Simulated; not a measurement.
**SiH5 (doublet): trial inputs and their diagnosis at distance Si1–H5 along a hydrogen transfer = 1.699 Å**

2 inputs are run for SiH5 (doublet) as typed; the log has to tell whether the result can be used and what must change.

Program: an electronic-structure code, Gaussian basis. Level of theory: the settings change from run to run. These are calculated values, not measurements.

### 1 The geometry

The geometry derives from fragments relaxed apart (PBE0/def2-TZVP) and kept rigid, so it is no stationary point. A hydrogen atom is moved between rigid fragments.

6 atoms, charge 0, spin multiplicity 2.

Atoms are counted from 1 here; the program's logs count them from 0.

Bond lengths: Si1–H2 1.485 Å, Si1–H3 1.485 Å, Si1–H4 1.485 Å, Si1–H5 1.699 Å, H5–H6 0.831 Å. Angles: H2–Si1–H3 109.5°, H2–Si1–H4 109.5°, H2–Si1–H5 109.5°, H3–Si1–H4 109.5°, H3–Si1–H5 109.5°, H4–Si1–H5 109.5°, Si1–H5–H6 180.0°.

### 2 Input 1

in.yaml

```yaml
crystal:
  periodic: [false, false, false]
  atoms:
    - {symbol: Si, position_ang: [-0.083507, 0.000000, 0.000000]}
    - {symbol: H, position_ang: [-0.578378, 1.399708, 0.000000]}
    - {symbol: H, position_ang: [-0.578378, -0.699854, 1.212183]}
    - {symbol: H, position_ang: [-0.578379, -0.699854, -1.212183]}
    - {symbol: H, position_ang: [1.615493, 0.000000, 0.000000]}
    - {symbol: H, position_ang: [2.446493, 0.000000, 0.000000]}
basis:
  gaussian: {orbitals: "6-31G*"}
magnetization: {spin_polarized: false, initial_magnetization: 1}
correlation: {method: sc_nevpt2, electrons: outside_noble_gas, active_space: {window: {electrons: 3, orbitals: 3}, states: [{multiplicity: 2, irrep: E1u, weights: [1]}]}}
```

Run with:

```bash
$ dft run in.yaml --threads 1 --pin off --events-out ev --progress --plain --max-ram 2393MiB
```

Output:

```text
Functional definition: HF
  name "HF"
  cite "Fock, Z. Phys. 61, 126 (1930) doi:10.1007/BF01340294"
  parent pbe
  exchange = exact_x
  correlation = 0
the irreps are read with x along [0.000, 1.000, 0.000], y along [1.000, 0.000, -0.000] and z along [-0.000, 0.000, -1.000] of the geometry given
566 factors; integrals over basis functions are off by at most 7.0e-8 eV
mean field evaluation 1: about -7936.6168 eV, gradient 9.1e0 eV
mean field evaluation 2: about -7936.6446 eV, gradient 9.2e0 eV
mean field evaluation 4: about -7937.2254 eV, gradient 4.3e-1 eV
mean field evaluation 8: about -7937.2277 eV, gradient 2.1e-4 eV
mean field -7937.22772287 eV, -291.6877387695 hartree, gradient 3.9e-6 eV, S^2 0.750000; 0 other end points of the search recorded, 0 dependent functions left out
reference -7937.22772287 eV, -291.6877387695 hartree; 10, 9 occupied and 19, 20 virtual orbitals, 566 factors
Error: the irrep E1u is not accepted for these orbitals, which take A', A'', or 1 to 2
```

Run time: 0.18 s. Hardware: 1 thread of Intel Xeon Platinum 8488C, shared host.

What is wrong: The run stopped with an error. The symmetry label isn't in the molecule's group. Cure: name an irrep that the log lists.

### 3 Input 2

in.yaml

```yaml
crystal:
  periodic: [false, false, false]
  atoms:
    - {symbol: Si, position_ang: [-0.083507, 0.000000, 0.000000]}
    - {symbol: H, position_ang: [-0.578378, 1.399708, 0.000000]}
    - {symbol: H, position_ang: [-0.578378, -0.699854, 1.212183]}
    - {symbol: H, position_ang: [-0.578379, -0.699854, -1.212183]}
    - {symbol: H, position_ang: [1.615493, 0.000000, 0.000000]}
    - {symbol: H, position_ang: [2.446493, 0.000000, 0.000000]}
basis:
  gaussian: {orbitals: 6-31G}
magnetization: {spin_polarized: false, initial_magnetization: 1}
correlation: {method: sc_nevpt2, electrons: outside_noble_gas, active_space: {window: {electrons: 2, orbitals: 1}}}
```

The command is unchanged.

Output:

```text
Functional definition: HF
  name "HF"
  cite "Fock, Z. Phys. 61, 126 (1930) doi:10.1007/BF01340294"
  parent pbe
  exchange = exact_x
  correlation = 0
300 factors; integrals over basis functions are off by at most 7.6e-4 eV
mean field evaluation 1: about -7935.7071 eV, gradient 7.8e0 eV
mean field evaluation 2: about -7935.7096 eV, gradient 7.8e0 eV
mean field evaluation 4: about -7936.1139 eV, gradient 2.5e-1 eV
mean field evaluation 8: about -7936.1145 eV, gradient 2.5e-6 eV
mean field -7936.11448301 eV, -291.6468279589 hartree, gradient 5.0e-6 eV, S^2 0.750000; 0 other end points of the search recorded, 0 dependent functions left out
reference -7936.11448301 eV, -291.6468279589 hartree; 10, 9 occupied and 13, 14 virtual orbitals, 300 factors
Error: 2 electrons in 1 orbitals form no window around the highest filled level of the reference
```

Wall time 0.12 s (1 thread of Intel Xeon Platinum 8488C, shared host).

What is wrong: The run stopped with an error. The active window can't be built from these electrons and orbitals. To mend it, choose counts that fit the spin, the electrons and the basis.

### 4 How the runs ended

```csv
input,level,ended,cause,time
1,"NEVPT2(3,3)/6-31G*",stopped by an error,the symmetry label isn't in the molecule's group,0.18 s
2,"NEVPT2(2,1)/6-31G",stopped by an error,the active window can't be built from these electrons and orbitals,0.12 s
```

2 stopped by an error.
